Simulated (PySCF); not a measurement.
CH₅N, charge -1, doublet, at the geometry of the source list (a state made from the parent by changing its charge; the spin is typed, not shown lowest) (in this run its highest filled SCF level lies above zero, so its values depend strongly on the basis, on diffuse functions most of all); R2SCAN/STO-3G in PySCF.

PySCF was given this input:
```python
from pyscf import gto, scf, dft

mol = gto.Mole()
mol.atom = '''
    C    -0.565000    0.096500   -0.018100
    N     0.849000   -0.091100   -0.300400
    H    -1.134500   -0.618800   -0.610700
    H    -0.849600    1.101900   -0.327200
    H    -0.839000   -0.032200    1.039000
    H     1.137700   -1.024500   -0.022500
    H     1.401400    0.568200    0.239900
'''
mol.basis = 'sto-3g'
mol.charge = -1
mol.spin = 1
mol.verbose = 4
mol.build()

mf = dft.UKS(mol)
mf.xc = 'r2scan'
mf.kernel()
```

The log (banner, timings and long lists left out):

```
PySCF version 2.14.0

[INPUT] verbose = 4
[INPUT] num. atoms = 7
[INPUT] num. electrons = 19
[INPUT] charge = -1
[INPUT] spin (= nelec alpha-beta = 2S) = 1
[INPUT] symmetry False subgroup None
[INPUT] Mole.unit = angstrom
[INPUT] Symbol           X                Y                Z      unit          X                Y                Z       unit  Magmom
[INPUT]  1 C     -0.565000000000   0.096500000000  -0.018100000000 AA   -1.067695260379   0.182358571021  -0.034204042855 Bohr   0.0
[INPUT]  2 N      0.849000000000  -0.091100000000  -0.300400000000 AA    1.604377479756  -0.172154049948  -0.567673727819 Bohr   0.0
[INPUT]  3 H     -1.134500000000  -0.618800000000  -0.610700000000 AA   -2.143894288319  -1.169362525881  -1.154055744272 Bohr   0.0
[INPUT]  4 H     -0.849600000000   1.101900000000  -0.327200000000 AA   -1.605511315430   2.082289216658  -0.618318387958 Bohr   0.0
[INPUT]  5 H     -0.839000000000  -0.032200000000   1.039000000000 AA   -1.585480218510  -0.060849181211   1.963425443423 Bohr   0.0
[INPUT]  6 H      1.137700000000  -1.024500000000  -0.022500000000 AA    2.149941411918  -1.936024414617  -0.042518837803 Bohr   0.0
[INPUT]  7 H      1.401400000000   0.568200000000   0.239900000000 AA    2.648262190965   1.073742383978   0.453345297283 Bohr   0.0

nuclear repulsion = 42.1526946449327
number of shells = 11
number of NR pGTOs = 45
number of NR cGTOs = 15
basis = sto-3g
ecp = {}

******** <class 'pyscf.dft.uks.UKS'> ********
method = UKS
initial guess = minao
damping factor = 0
level_shift factor = 0
DIIS = <class 'pyscf.scf.diis.CDIIS'>
diis_start_cycle = 1
diis_space = 8
diis_damp = 0
SCF conv_tol = 1e-09
SCF conv_tol_grad = None
SCF max_cycles = 50
direct_scf = True
direct_scf_tol = 1e-13
number electrons alpha = 10  beta = 9
XC library pyscf.dft.libxc version 7.1.2
    S. Lehtola, C. Steigemann, M. J. T. Oliveira, and M. A. L. Marques,  SoftwareX 7, 1–5 (2018)
XC functionals = r2scan
    J. W. Furness, A. D. Kaplan, J. Ning, J. P. Perdew, and J. Sun,  J. Phys. Chem. Lett. 11, 8208–8215 (2020)
    J. W. Furness, A. D. Kaplan, J. Ning, J. P. Perdew, and J. Sun,  J. Phys. Chem. Lett. 11, 9248–9248 (2020)
    J. W. Furness, A. D. Kaplan, J. Ning, J. P. Perdew, and J. Sun,  J. Phys. Chem. Lett. 11, 8208–8215 (2020)
    J. W. Furness, A. D. Kaplan, J. Ning, J. P. Perdew, and J. Sun,  J. Phys. Chem. Lett. 11, 9248–9248 (2020)
radial grids:
    Treutler-Ahlrichs [JCP 102, 346 (1995); DOI:10.1063/1.469408] (M4) radial grids

becke partition: Becke, JCP 88, 2547 (1988); DOI:10.1063/1.454033
pruning grids: <function nwchem_prune>
grids dens level: 3
symmetrized grids: False
atomic radii adjust function: <function treutler_atomic_radii_adjust>
small_rho_cutoff = 0
Set gradient conv threshold to 3.16228e-05
tot grids = 77064
init E= -94.5782634013856

cycle= 1 E= -93.9175339379309  delta_E= 0.661  |g|= 0.451  |ddm|= 3.17
cycle= 2 E= -93.8939199761946  delta_E= 0.0236  |g|= 0.488  |ddm|= 3.55
cycle= 3 E= -94.0592382109629  delta_E= -0.165  |g|= 0.0947  |ddm|=  2.1
cycle= 4 E= -94.0650621334945  delta_E= -0.00582  |g|= 0.0587  |ddm|= 1.02
cycle= 5 E= -94.0683351379302  delta_E= -0.00327  |g|= 0.00642  |ddm|= 0.415
cycle= 6 E= -94.0683667177977  delta_E= -3.16e-05  |g|= 0.00298  |ddm|= 0.038
cycle= 7 E= -94.0683792410921  delta_E= -1.25e-05  |g|= 0.000753  |ddm|= 0.0305
cycle= 8 E= -94.0683802993159  delta_E= -1.06e-06  |g|= 0.000362  |ddm|= 0.0113
cycle= 9 E= -94.0683804856498  delta_E= -1.86e-07  |g|= 8.94e-05  |ddm|= 0.00402
cycle= 10 E= -94.0683804963678  delta_E= -1.07e-08  |g|= 2.93e-05  |ddm|= 0.00124
cycle= 11 E= -94.0683804974101  delta_E= -1.04e-09  |g|= 8.11e-06  |ddm|= 0.000387
cycle= 12 E= -94.0683804974845  delta_E= -7.44e-11  |g|= 1.07e-06  |ddm|= 6.91e-05
Extra cycle  E= -94.0683804974818  delta_E= 2.7e-12  |g|= 1.98e-06  |ddm|= 1.89e-05
converged SCF energy = -94.0683804974818  <S^2> = 0.75264258  2S+1 = 2.0026408
```
